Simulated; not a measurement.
EuO:
```xyz
2
Lattice="0.0000 2.5311 2.5311 2.5311 0.0000 2.5311 2.5311 2.5311 0.0000" Properties=species:S:1:pos:R:3 pbc="T T T"
Eu     0.0000     0.0000     0.0000
O      2.5311     2.5311     2.5311
```
The run started spin-polarised and ended ferromagnetic, with a final moment of -6.96 μB per cell (↓ is the majority spin).

Relaxed with PBE. Special points in fractions of this cell's reciprocal vectors: Γ (0.000, 0.000, 0.000); X (0.500, 0.000, 0.500); U (0.625, 0.250, 0.625); K (0.375, 0.375, 0.750); L (0.500, 0.500, 0.500); W (0.500, 0.250, 0.750).

Question: List the band energies nearest the Fermi level at these points for PBE (plane waves, PAW).

Answer: In eV from the Fermi level; about four levels below and three above (degenerate sets whole), none deeper than 8.9 eV; … stands for higher levels left out; points with the same levels are listed once.

```
k                            below                above
---  -----------------------------  -------------------
Γ ↑              -3.89 -3.89 -3.89  0.95 2.77 2.77 2.77
X ↑        -3.81 -3.79 -3.79 -0.34  4.06 4.13 4.26 4.26
U ↑              -4.67 -4.36 -3.92       1.17 3.67 4.05
L ↑              -5.95 -5.04 -5.04  3.18 3.60 4.01 4.01
W ↑              -5.01 -3.95 -3.95  2.32 2.32 4.19 4.19
Γ ↓        -0.25 -0.25 -0.25 -0.14       0.09 0.09 0.09
X ↓  -0.38 -0.38 -0.30 -0.03 -0.03          3.68 5.95 …
U ↓        -0.39 -0.36 -0.29 -0.18       0.75 3.90 4.70
L ↓        -0.29 -0.29 -0.28 -0.24       2.35 4.52 4.52
W ↓  -0.41 -0.41 -0.30 -0.29 -0.29       1.94 1.94 4.51
```

Space group Fm-3m (rock salt). The cell was relaxed with PBE under the symmetry of its start. Spin order of the final state: ferromagnetic, chosen from 4 collinear starts compared on coarse meshes (ties went to the first, and starts can fall back to one state), not a proven ground state. Textbook magnetic order: ferromagnetic. The 4f shell is in the valence, and the state reached may lie above the lowest one. No Hubbard U is applied. The measured gap is 1.12 eV (compiled measured gap; kind and temperature not stated; temperature not stated; sources disagree; as given in Manish Kothakonda, Aaron D. Kaplan, Eric B. Isaacs et al., ACS Materials Au (2022), arXiv:2208.02841), which this level misses. Scalar-relativistic: spin–orbit coupling is off unless named, which matters more the heavier the elements.

Potentials: the later of the program's two PAW sets.
